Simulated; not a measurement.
Wurtzite MgTe was calculated with LC-ωPBE (PAW).

Total energies, extrapolated to zero smearing (they compare only within this program, potentials and cutoff):

```
system                  energy (eV/atom)
----------------------  ----------------
wurtzite MgTe, relaxed        -4452.5907
hcp Mg                        -1924.8780
trigonal Te                   -6977.7242
```

Task: Work out the enthalpy of formation per atom.

Result: ΔH_f ≈ ΔE = -4452.5907 − [1 × (-1924.8780) + 1 × (-6977.7242)]/2 = -1.290 eV/atom (0 K, no vibrations). The reference value is -1.08 eV/atom (measured, 298 K, no zero-point or thermal correction; as tabulated in Zhang et al. (2018), doi:10.1038/s41524-018-0065-z), a difference of -0.210 eV/atom.

Spin–orbit coupling is left out; its size isn't shown.

The PAW data were made under PBE. LC-ωPBE has full, unscreened exact exchange at long range, which describes metals poorly, so the hcp Mg reference lies outside its usual domain and may add to the difference.
